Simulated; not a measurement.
**Property card for Mg**

Mg:
```xyz
2
Lattice="3.1939 0.0000 0.0000 -1.5969 2.7660 0.0000 0.0000 0.0000 5.1051" Properties=species:S:1:pos:R:3 pbc="T T T"
Mg     0.0000     1.8440     3.8288
Mg     1.5969     0.9220     1.2763
```

Space group P6_3/mmc (No. 194), hcp (Mg type); conventional cell a = b = 3.194 Å, c = 5.105 Å, α = β = 90.00°, γ = 120.00°.

Method: DFT-r²SCAN with PAW potentials. Geometry: relaxed at this level of theory. Other levels are named where they apply.

### Cell and energy

* **Volume per atom**: 22.55 Å³
* **Density**: 1.79 g/cm³

### Electronic structure

- Electronic character = metallic (no gap)
- Density of states at the Fermi level = 0.36 states/eV per atom (mean over ±0.08 eV)

### Mechanics

- Bulk modulus (Birch–Murnaghan fit) = 396 kbar
- Pressure derivative B′ = 3.9
- Elastic constants (relaxed ions, GPa) = C11 = 69.0, C12 = 27.6, C13 = 21.1, C33 = 81.0, C44 = 22.8
- Mechanical stability = stable (all eigenvalues of C positive)
- Hill bulk and shear moduli = 39.8 and 23.0 GPa
- Young's modulus = 57.9 GPa
- Poisson's ratio = 0.26
- Debye temperature from the elastic constants = 420 K

### Phonons

- Highest zone-centre frequency: 269 cm^-1
- Zone-centre stability: no imaginary mode at Γ

Measured values beside these (the calculation is for a static lattice, so differences also hold thermal and zero-point effects unless the basis says static lattice):

| quantity | measured | r²SCAN | basis and source |
|---|---|---|---|
| V (Å³/atom) | 22.65 | 22.55 | static lattice; 0 K; as given in K. Lejaeghere, V. Van Speybroeck, G. Van Oost et al., Critical reviews in solid state and materials sciences (2013), arXiv:1204.2733 |
| B₀ (GPa) | 38.6 | 39.6 | static lattice; 0 K; as given in K. Lejaeghere, V. Van Speybroeck, G. Van Oost et al., Critical reviews in solid state and materials sciences (2013), arXiv:1204.2733 |
| C11 (GPa) | 63.5 | 69.0 | 0 K or low temperature; 0 K; extrapolated to 0 K; zero-point effects included; as given in arXiv:2305.03577 |
| C12 (GPa) | 25.9 | 27.6 | 0 K or low temperature; 0 K; extrapolated to 0 K; zero-point effects included; as given in arXiv:2305.03577 |
| C13 (GPa) | 21.7 | 21.1 | 0 K or low temperature; 0 K; extrapolated to 0 K; zero-point effects included; as given in arXiv:2305.03577 |
| C33 (GPa) | 66.5 | 81.0 | 0 K or low temperature; 0 K; extrapolated to 0 K; zero-point effects included; as given in arXiv:2305.03577 |
| C44 (GPa) | 18.4 | 22.8 | 0 K or low temperature; 0 K; extrapolated to 0 K; zero-point effects included; as given in arXiv:2305.03577 |

The r²SCAN relaxation kept the symmetry of its start. As this level gives no gap, shear constants depend on the k-mesh and smearing (Fermi–Dirac, 0.1 eV here). As this level gives no gap, phonon frequencies hold no LO–TO term and depend on the k-mesh and smearing (Fermi–Dirac, 0.1 eV here). Axis ratios of metals converge slowly with the k-mesh, so a and c are less sure than the volume. On the denser mesh and wider smearing of the elastic run this cell carries a stress of 0.6 GPa.

Potentials: the later of the program's two PAW sets.
